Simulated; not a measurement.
CuAu (L1₀ or tetragonal B2, P4/mmm), PBE in a plane-wave PAW code, all energies at zero smearing, with the estimated change up to a 700 eV cutoff added, with one set of potentials and settings (totals compare only within such a set). Cell of 2 atoms (1 Cu, 1 Au): -19774.613 eV.

```tsv
element	reference phase	E (eV/atom)
Cu	Fm-3m, 1 atoms in the cell	-6625.1757
Au	Fm-3m, 1 atoms in the cell	-13149.3277
```

Formation energy per atom, worked out: (-19774.613 − 1×(-6625.1757) − 1×(-13149.3277))/2 = -0.055 eV/atom (-5 kJ per mol of atoms), at 0 K, without zero-point energy or fitted corrections.

Measured, for comparison: ΔH_f (eV/atom) -0.09 [room temperature; 320 K; as given in Niraj K. Nepal, Santosh Adhikari, Jefferson E. Bates et al., Physical review. B. (2019), arXiv:1905.09348] against -0.05. The calculation is for a static lattice.

Symmetry was held in the PBE relaxation. The run is not spin-polarised. The references are the lowest solids computed at this level, not always the standard phases. Scalar-relativistic: spin–orbit coupling is off unless named, which matters more the heavier the elements.

Potentials: the later of the program's two PAW sets.
